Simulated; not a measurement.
**Pressure gauges and gaskets: equation-of-state parameters at work**

Candidates compared on computed values. Bulk modulus and its pressure derivative give the pressure that a small compression needs; a soft, simple solid makes a sensitive pressure gauge, a stiff one a good anvil or seat.

MgO serves as the reference. Hydrostatic compression by 2 % of the volume (V₀/V = 1.0204), no change of phase.

Data:

Computed with a plane-wave PAW program. B₀, B₀′: r²SCAN, Birch–Murnaghan fit of energy against volume; volume per atom: r²SCAN, relaxed cell.

Model: linear estimate = B₀ × compression; P = (B₀/B₀′)[(V₀/V)^B₀′ − 1]; modulus under load = B₀ + B₀′P; relative pressure = P/P_ref.

| crystal | B₀ (GPa) | B₀′ | V (Å³/atom) | measured B₀ (GPa) | linear estimate (GPa) | Murnaghan pressure (GPa) | modulus there (GPa) | pressure (relative) |
|---|---|---|---|---|---|---|---|---|
| TiC (rock salt) | 262 | 4.0 | 10.13 | – | 5.2 | 5.511 | 284 | 1.57 |
| NbAs (I4₁md) | 169 | 4.3 | 17.59 | – | 3.4 | 3.565 | 184 | 1.01 |
| TiAl (P4/mmm) | 121 | 3.9 | 16.05 | – | 2.4 | 2.542 | 131 | 0.72 |
| Ti3Al (P6₃/mmc) | 121 | 3.6 | 16.56 | – | 2.4 | 2.535 | 130 | 0.72 |
| fcc Pd | 185 | 5.5 | 14.91 | – | 3.7 | 3.951 | 207 | 1.12 |
| fcc Cu | 163 | 5.1 | 11.44 | 144 | 3.3 | 3.467 | 181 | 0.99 |
| V2AlC (P6₃/mmc) | 184 | 4.2 | 11.83 | – | 3.7 | 3.878 | 200 | 1.10 |
| RuAl (CsCl type) | 220 | 4.3 | 13.27 | – | 4.4 | 4.641 | 240 | 1.32 |
| fcc Al | 91.7 | 4.6 | 15.90 | 80.8 | 1.8 | 1.941 | 101 | 0.55 |
| AuAl2 (Fm-3m) | 118 | 4.7 | 18.09 | – | 2.4 | 2.500 | 130 | 0.71 |
| MgO (rock salt), reference | 167 | 4.1 | 9.29 | 170 | 3.3 | 3.516 | 181 | 1.00 |
| AlN (zinc blende) | 210 | 3.8 | 10.43 | – | 4.2 | 4.408 | 227 | 1.25 |

Runs started from generated or typed cells of the structure named: TiC; NbAs; TiAl; Ti3Al; fcc Pd; fcc Cu; V2AlC; RuAl; fcc Al; MgO. Over 15 meV/atom above the lowest phase of their formula at hand: AlN (24 meV/atom, r²SCAN). Run without spin polarisation: V2AlC. Spin–orbit coupling is left out unless named.

Worked example:

For fcc Al, step by step:

1. linear estimate: 91.7 × 2/100 = 1.8 GPa
2. P = (91.7/4.6) × (1.0204^4.6 − 1) = 1.941 GPa
3. modulus there: 91.7 + 4.6 × 1.941 = 101 GPa
4. relative pressure: 1.941/3.516 = 0.55

Result:

Ranking by relative pressure, highest first: TiC (1.57 ± 0.14), RuAl (1.32 ± 0.12) ≈ AlN (1.25 ± 0.11) ≈ fcc Pd (1.12 ± 0.10) ≈ V2AlC (1.10 ± 0.099) ≈ NbAs (1.01 ± 0.091) ≈ MgO (1.00 ± 0.090) ≈ fcc Cu (0.99 ± 0.089), TiAl (0.72 ± 0.065) ≈ Ti3Al (0.72 ± 0.065) ≈ AuAl2 (0.71 ± 0.064), fcc Al (0.55 ± 0.050). The ± follows from allowances picked for this note (B₀ 9 %, the scatter of the misses shown about their mean, B₀′ 0.4), carried to first order and added in quadrature, each row's own inputs moving alone; ≈ joins neighbours closer than their two ± added in quadrature.

The usual expectation is that B₀ falls with volume per atom (a modulus is an energy per volume, so compact lattices are stiff). These rows show that weakly (rank correlation −0.58 over 12 rows).

B₀, computed minus measured: fcc Cu +13 %, fcc Al +13 %, MgO −2 %. With the measured B₀ in place of the computed one, relative pressure becomes MgO 1.00, fcc Cu 0.86, fcc Al 0.48, the same order as before.

Caveats:

B₀′ is the least certain number of such a fit, often by half a unit. Where several phases of a formula are at hand, those over 0.1 eV/atom above the lowest were not drawn (by r²SCAN where it compared them, else by the largest value; a layered or molecular lowest phase counts only with a dispersion term); other phases could lie lower still. Rows were sampled with a lean to familiar crystals, related or not, whatever their agreement with measurement; tables with many equal figures were not kept. Limits of the draw: no layered crystals, B₀′ of 2 to 8; no unfamiliar magnets, and cubic perovskites only if shown or known to be stable. As a rule kept out of such tables: 4f compounds, open-shell compounds run without a Hubbard term, cells found unstable in the tests at hand, cells close to a higher symmetry, and runs set to a pressure or over 12 % in volume from the crystal's fullest run. A dash marks a value that is not given here.

A measured value of the kinds listed is shown where the reference table holds a checked lead value of that kind for the structure, not marked there as doubtful, approximate or recalled, whatever its agreement with ours; values from the Materials Project, the COD, web pages and sources after 2024 are not used, and direct gaps only where our runs find the gap direct. Sources of the measured entries: fcc Cu B₀ (static lattice; 0 K value with the zero-point phonon effect removed), MgO B₀ (static lattice; 0 K value with the zero-point phonon effect removed), as given in Mejia-Rodriguez et al. 2018, arXiv:1807.09216. fcc Al B₀ (static lattice; corrected for temperature and zero-point phonon effects), as given in Levämäki et al. 2014, arXiv:1402.3671.
